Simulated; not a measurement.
# MgBH2 (doublet): PBE, BLYP, r2SCAN, B97M-V, PBE0, B3LYP, wB97M-V, B2PLYP over vertical spin and charge gaps, def2-QZVPP

Aim: run MgBH2 (doublet) with these functionals over vertical spin and charge gaps, and hold them against the top wave-function level at the same points.

Computed with an electronic-structure code, Gaussian basis. Level: def2-QZVPP, all electrons in the functionals, frozen cores in the correlation of double hybrids and RPA.

To be run: PBE, BLYP, r2SCAN, B97M-V, PBE0, B3LYP, wB97M-V, B2PLYP, at charge 0, doublet; charge 0, quartet; charge 1, singlet; charge 1, triplet.

2 further runs of the same task are left out: 2 set aside as unsound or not needed.

### Step 1. The geometry

The geometry is a PBE0/def2-TZVP stationary point (not a proven minimum).

4 atoms, charge 0, spin multiplicity 2.

Atoms are counted from 1 here; the program's logs count them from 0.

Bond lengths: B1–Mg2 2.197 Å, B1–H3 1.195 Å, Mg2–H4 1.703 Å. Angles: Mg2–B1–H3 180.0°, B1–Mg2–H4 180.0°.

No dispersion term is added; B97M-V, wB97M-V hold VV10 nonlocal correlation. B3LYP takes the VWN-RPA correlation.

The geometry shown and the zero of energy belong to the point charge 0, doublet. The yardstick, UCCSD(T), and other wave-function levels (R restricted, U unrestricted, valence and pair active spaces) come from earlier runs.

### Step 2. PBE, charge 0, doublet

Input file in.yaml:

```yaml
crystal:
  periodic: [false, false, false]
  atoms:
    - {symbol: B, position_ang: [0.000000, 0.000000, 1.225360]}
    - {symbol: Mg, position_ang: [0.000000, 0.000000, -0.971197]}
    - {symbol: H, position_ang: [0.000000, 0.000000, 2.420230]}
    - {symbol: H, position_ang: [0.000000, 0.000000, -2.674394]}
basis:
  gaussian: {orbitals: "def2-QZVPP.json"}
magnetization: {spin_polarized: true, initial_magnetization: 1}
hamiltonian: {xc: {name: PBE}}
output: {orbitals: {seedname: orbitals}}
```

Run with:

```
$ dft run in.yaml --threads 1 --pin off --events-out ev --progress --plain --max-ram 2393MiB
```

The log of the run (excerpt; [...] marks lines left out):

```text
Functional definition: PBE
  name "PBE"
  cite "Perdew, Burke & Ernzerhof, Phys. Rev. Lett. 77, 3865 (1996) doi:10.1103/PhysRevLett.77.3865"
  parent pbe
[...]
697 factors; their error is unknown
[...]
mean field -6145.20034713 eV, -225.8319473906 hartree, gradient 3.0e-5 eV, S^2 0.754223; 3 other end points of the search recorded, 0 dependent functions left out
reference -6145.20040190 eV, -225.8319494033 hartree; 10, 9 occupied and 170, 171 virtual orbitals, 697 factors
Total energy: -6145.20040190 eV, -225.8319494033 hartree
```

It took 7 s on 1 thread of Arm Neoverse V1, shared host; peak memory 0.26 GiB.

From the report: ⟨S²⟩ of the determinant 0.754 (pure doublet: 0.75).

### Step 3. PBE, charge 0, quartet

in.yaml, as its differences from that of step 2:

```diff
@@ -9,3 +9,3 @@
   gaussian: {orbitals: "def2-QZVPP.json"}
-magnetization: {spin_polarized: true, initial_magnetization: 1}
+magnetization: {spin_polarized: true, initial_magnetization: 3}
 hamiltonian: {xc: {name: PBE}}
```

Same command.

The log of the run (excerpt; [...] marks lines left out):

```text
Functional definition: PBE
  name "PBE"
  cite "Perdew, Burke & Ernzerhof, Phys. Rev. Lett. 77, 3865 (1996) doi:10.1103/PhysRevLett.77.3865"
  parent pbe
[...]
697 factors; their error is unknown
[...]
mean field -6143.14151051 eV, -225.7562865405 hartree, gradient 5.1e-5 eV, S^2 3.756425; 1 other end points of the search recorded, 0 dependent functions left out
reference -6143.14156737 eV, -225.7562886300 hartree; 11, 8 occupied and 169, 172 virtual orbitals, 697 factors
Total energy: -6143.14156737 eV, -225.7562886300 hartree
```

Run time: 5.5 s. Hardware: 1 thread of Arm Neoverse V1, shared host.

From the report: ⟨S²⟩ of the determinant 3.756 (pure quartet: 3.75).

From charge 0, doublet: +2.059 eV.

### Step 4. PBE, charge 1, singlet

in.yaml, as its differences from that of step 3:

```diff
@@ -9,3 +9,3 @@
   gaussian: {orbitals: "def2-QZVPP.json"}
-magnetization: {spin_polarized: true, initial_magnetization: 3}
+total_charge: 1
 hamiltonian: {xc: {name: PBE}}
```

The command is unchanged.

The log of the run (excerpt; [...] marks lines left out):

```text
Functional definition: PBE
  name "PBE"
  cite "Perdew, Burke & Ernzerhof, Phys. Rev. Lett. 77, 3865 (1996) doi:10.1103/PhysRevLett.77.3865"
  parent pbe
[...]
697 factors; their error is unknown
[...]
mean field -6137.76103812 eV, -225.5585578270 hartree, gradient 9.6e-6 eV, S^2 0.000000; 1 other end points of the search recorded, 0 dependent functions left out
reference -6137.76108228 eV, -225.5585594499 hartree; 9, 9 occupied and 171, 171 virtual orbitals, 697 factors
Total energy: -6137.76108228 eV, -225.5585594499 hartree
```

Run time: 2.5 s. Hardware: 1 thread of Arm Neoverse V1, shared host.

From charge 0, doublet: +7.439 eV.

### Step 5. PBE, charge 1, triplet

in.yaml, as its differences from that of step 4:

```diff
@@ -10,2 +10,3 @@
 total_charge: 1
+magnetization: {spin_polarized: true, initial_magnetization: 2}
 hamiltonian: {xc: {name: PBE}}
```

The command is unchanged.

The log of the run (excerpt; [...] marks lines left out):

```text
Functional definition: PBE
  name "PBE"
  cite "Perdew, Burke & Ernzerhof, Phys. Rev. Lett. 77, 3865 (1996) doi:10.1103/PhysRevLett.77.3865"
  parent pbe
[...]
697 factors; their error is unknown
[...]
mean field -6136.01629914 eV, -225.4944398521 hartree, gradient 5.1e-5 eV, S^2 2.013555; 2 other end points of the search recorded, 0 dependent functions left out
reference -6136.01634705 eV, -225.4944416130 hartree; 10, 8 occupied and 170, 172 virtual orbitals, 697 factors
Total energy: -6136.01634705 eV, -225.4944416130 hartree
```

Wall time 7 s (1 thread of Arm Neoverse V1, shared host); peak memory 0.3 GiB.

From the report: ⟨S²⟩ of the determinant 2.014 (pure triplet: 2.00).

From charge 0, doublet: +9.184 eV.

### Step 6. BLYP, charge 0, doublet

in.yaml, as its differences from that of step 5:

```diff
@@ -9,5 +9,3 @@
   gaussian: {orbitals: "def2-QZVPP.json"}
-total_charge: 1
-magnetization: {spin_polarized: true, initial_magnetization: 2}
-hamiltonian: {xc: {name: PBE}}
-output: {orbitals: {seedname: orbitals}}
+magnetization: {spin_polarized: true, initial_magnetization: 1}
+hamiltonian: {xc: {name: BLYP}}
```

The command is unchanged.

The log of the run (excerpt; [...] marks lines left out):

```text
Functional definition: BLYP
  name "BLYP"
  cite "Becke, Phys. Rev. A 38, 3098 (1988) doi:10.1103/PhysRevA.38.3098"
  cite "Lee, Yang & Parr, Phys. Rev. B 37, 785 (1988) doi:10.1103/PhysRevB.37.785"
[...]
697 factors; their error is unknown
[...]
mean field -6149.78291140 eV, -226.0003535214 hartree, gradient 4.0e-5 eV, S^2 0.753356; 2 other end points of the search recorded, 0 dependent functions left out
reference -6149.78323868 eV, -226.0003655486 hartree; 10, 9 occupied and 170, 171 virtual orbitals, 697 factors
Total energy: -6149.78323868 eV, -226.0003655486 hartree
```

It took 7 s on 1 thread of Arm Neoverse V1, shared host; peak memory 0.26 GiB.

From the report: ⟨S²⟩ of the determinant 0.753 (pure doublet: 0.75).

### Step 7. BLYP, charge 0, quartet

in.yaml, as its differences from that of step 6:

```diff
@@ -9,3 +9,3 @@
   gaussian: {orbitals: "def2-QZVPP.json"}
-magnetization: {spin_polarized: true, initial_magnetization: 1}
+magnetization: {spin_polarized: true, initial_magnetization: 3}
 hamiltonian: {xc: {name: BLYP}}
```

Same command.

The log of the run (excerpt; [...] marks lines left out):

```text
Functional definition: BLYP
  name "BLYP"
  cite "Becke, Phys. Rev. A 38, 3098 (1988) doi:10.1103/PhysRevA.38.3098"
  cite "Lee, Yang & Parr, Phys. Rev. B 37, 785 (1988) doi:10.1103/PhysRevB.37.785"
[...]
697 factors; their error is unknown
[...]
mean field -6147.43420699 eV, -225.9140402264 hartree, gradient 1.5e-5 eV, S^2 3.757349; 1 other end points of the search recorded, 0 dependent functions left out
reference -6147.43452512 eV, -225.9140519173 hartree; 11, 8 occupied and 169, 172 virtual orbitals, 697 factors
Total energy: -6147.43452512 eV, -225.9140519173 hartree
```

It took 6.5 s on 1 thread of Arm Neoverse V1, shared host.

From the report: ⟨S²⟩ of the determinant 3.757 (pure quartet: 3.75).

From charge 0, doublet: +2.349 eV.

### Step 8. BLYP, charge 1, singlet

in.yaml, as its differences from that of step 7:

```diff
@@ -9,3 +9,3 @@
   gaussian: {orbitals: "def2-QZVPP.json"}
-magnetization: {spin_polarized: true, initial_magnetization: 3}
+total_charge: 1
 hamiltonian: {xc: {name: BLYP}}
```

Same command.

The log of the run (excerpt; [...] marks lines left out):

```text
Functional definition: BLYP
  name "BLYP"
  cite "Becke, Phys. Rev. A 38, 3098 (1988) doi:10.1103/PhysRevA.38.3098"
  cite "Lee, Yang & Parr, Phys. Rev. B 37, 785 (1988) doi:10.1103/PhysRevB.37.785"
[...]
697 factors; their error is unknown
[...]
mean field -6142.54405337 eV, -225.7343303956 hartree, gradient 8.8e-6 eV, S^2 0.000000; 1 other end points of the search recorded, 0 dependent functions left out
reference -6142.54437197 eV, -225.7343421037 hartree; 9, 9 occupied and 171, 171 virtual orbitals, 697 factors
Total energy: -6142.54437197 eV, -225.7343421037 hartree
```

Wall time 2.6 s (1 thread of Arm Neoverse V1, shared host).

From charge 0, doublet: +7.239 eV.

### Step 9. BLYP, charge 1, triplet

in.yaml, as its differences from that of step 8:

```diff
@@ -10,2 +10,3 @@
 total_charge: 1
+magnetization: {spin_polarized: true, initial_magnetization: 2}
 hamiltonian: {xc: {name: BLYP}}
```

The command is unchanged.

The log of the run (excerpt; [...] marks lines left out):

```text
Functional definition: BLYP
  name "BLYP"
  cite "Becke, Phys. Rev. A 38, 3098 (1988) doi:10.1103/PhysRevA.38.3098"
  cite "Lee, Yang & Parr, Phys. Rev. B 37, 785 (1988) doi:10.1103/PhysRevB.37.785"
[...]
697 factors; their error is unknown
[...]
mean field -6140.67105822 eV, -225.6654990934 hartree, gradient 9.8e-6 eV, S^2 2.014649; 2 other end points of the search recorded, 0 dependent functions left out
reference -6140.67137326 eV, -225.6655106708 hartree; 10, 8 occupied and 170, 172 virtual orbitals, 697 factors
Total energy: -6140.67137326 eV, -225.6655106708 hartree
```

Run time: 6.5 s. Hardware: 1 thread of Arm Neoverse V1, shared host; peak memory 0.3 GiB.

From the report: ⟨S²⟩ of the determinant 2.015 (pure triplet: 2.00).

From charge 0, doublet: +9.112 eV.

### Step 10. r2SCAN, charge 0, doublet

in.yaml, as its differences from that of step 9:

```diff
@@ -9,4 +9,3 @@
   gaussian: {orbitals: "def2-QZVPP.json"}
-total_charge: 1
-magnetization: {spin_polarized: true, initial_magnetization: 2}
-hamiltonian: {xc: {name: BLYP}}
+magnetization: {spin_polarized: true, initial_magnetization: 1}
+hamiltonian: {xc: {name: r2SCAN}}
```

Same command.

The log of the run (excerpt; [...] marks lines left out):

```text
Functional definition: r2SCAN
  name "r2SCAN"
  cite "Furness, Kaplan, Ning, Perdew & Sun, J. Phys. Chem. Lett. 11, 8208 (2020) doi:10.1021/acs.jpclett.0c02405"
  cite "Furness, Kaplan, Ning, Perdew & Sun, J. Phys. Chem. Lett. 11, 9248 (2020) doi:10.1021/acs.jpclett.0c03077"
  parent r2scan
[...]
697 factors; their error is unknown
[...]
mean field -6148.67624566 eV, -225.9596843056 hartree, gradient 2.9e-5 eV, S^2 0.758447; 3 other end points of the search recorded, 0 dependent functions left out
reference -6148.67627052 eV, -225.9596852191 hartree; 10, 9 occupied and 170, 171 virtual orbitals, 697 factors
Total energy: -6148.67627052 eV, -225.9596852191 hartree
```

Run time: 14 s. Hardware: 1 thread of Arm Neoverse V1, shared host; peak memory 0.3 GiB.

From the report: ⟨S²⟩ of the determinant 0.758 (pure doublet: 0.75).

### Step 11. r2SCAN, charge 0, quartet

in.yaml, as its differences from that of step 10:

```diff
@@ -9,3 +9,3 @@
   gaussian: {orbitals: "def2-QZVPP.json"}
-magnetization: {spin_polarized: true, initial_magnetization: 1}
+magnetization: {spin_polarized: true, initial_magnetization: 3}
 hamiltonian: {xc: {name: r2SCAN}}
```

Same command.

The log of the run (excerpt; [...] marks lines left out):

```text
Functional definition: r2SCAN
  name "r2SCAN"
  cite "Furness, Kaplan, Ning, Perdew & Sun, J. Phys. Chem. Lett. 11, 8208 (2020) doi:10.1021/acs.jpclett.0c02405"
  cite "Furness, Kaplan, Ning, Perdew & Sun, J. Phys. Chem. Lett. 11, 9248 (2020) doi:10.1021/acs.jpclett.0c03077"
  parent r2scan
[...]
697 factors; their error is unknown
[...]
mean field -6146.75251006 eV, -225.8889883261 hartree, gradient 2.6e-5 eV, S^2 3.759122; 0 other end points of the search recorded, 0 dependent functions left out
reference -6146.75253627 eV, -225.8889892893 hartree; 11, 8 occupied and 169, 172 virtual orbitals, 697 factors
Total energy: -6146.75253627 eV, -225.8889892893 hartree
```

It took 8 s on 1 thread of Arm Neoverse V1, shared host; peak memory 0.3 GiB.

From the report: ⟨S²⟩ of the determinant 3.759 (pure quartet: 3.75).

From charge 0, doublet: +1.924 eV.

### Step 12. r2SCAN, charge 1, singlet

in.yaml, as its differences from that of step 11:

```diff
@@ -9,3 +9,3 @@
   gaussian: {orbitals: "def2-QZVPP.json"}
-magnetization: {spin_polarized: true, initial_magnetization: 3}
+total_charge: 1
 hamiltonian: {xc: {name: r2SCAN}}
```

Same command.

The log of the run (excerpt; [...] marks lines left out):

```text
Functional definition: r2SCAN
  name "r2SCAN"
  cite "Furness, Kaplan, Ning, Perdew & Sun, J. Phys. Chem. Lett. 11, 8208 (2020) doi:10.1021/acs.jpclett.0c02405"
  cite "Furness, Kaplan, Ning, Perdew & Sun, J. Phys. Chem. Lett. 11, 9248 (2020) doi:10.1021/acs.jpclett.0c03077"
  parent r2scan
[...]
697 factors; their error is unknown
[...]
mean field -6141.14070400 eV, -225.6827582572 hartree, gradient 3.7e-6 eV, S^2 0.000000; 0 other end points of the search recorded, 0 dependent functions left out
reference -6141.14071785 eV, -225.6827587663 hartree; 9, 9 occupied and 171, 171 virtual orbitals, 697 factors
Total energy: -6141.14071785 eV, -225.6827587663 hartree
```

It took 4 s on 1 thread of Arm Neoverse V1, shared host.

From charge 0, doublet: +7.536 eV.

### Step 13. r2SCAN, charge 1, triplet

in.yaml, as its differences from that of step 12:

```diff
@@ -10,2 +10,3 @@
 total_charge: 1
+magnetization: {spin_polarized: true, initial_magnetization: 2}
 hamiltonian: {xc: {name: r2SCAN}}
```

Launched as before.

The log of the run (excerpt; [...] marks lines left out):

```text
Functional definition: r2SCAN
  name "r2SCAN"
  cite "Furness, Kaplan, Ning, Perdew & Sun, J. Phys. Chem. Lett. 11, 8208 (2020) doi:10.1021/acs.jpclett.0c02405"
  cite "Furness, Kaplan, Ning, Perdew & Sun, J. Phys. Chem. Lett. 11, 9248 (2020) doi:10.1021/acs.jpclett.0c03077"
  parent r2scan
[...]
697 factors; their error is unknown
[...]
mean field -6139.47427661 eV, -225.6215181802 hartree, gradient 5.5e-5 eV, S^2 2.034633; 2 other end points of the search recorded, 0 dependent functions left out
reference -6139.47429504 eV, -225.6215188576 hartree; 10, 8 occupied and 170, 172 virtual orbitals, 697 factors
Total energy: -6139.47429504 eV, -225.6215188576 hartree
```

It took 14 s on 1 thread of Arm Neoverse V1, shared host; peak memory 0.35 GiB.

From the report: ⟨S²⟩ of the determinant 2.035 (pure triplet: 2.00).

From charge 0, doublet: +9.202 eV.

(Part 1 of 3 ends here.)
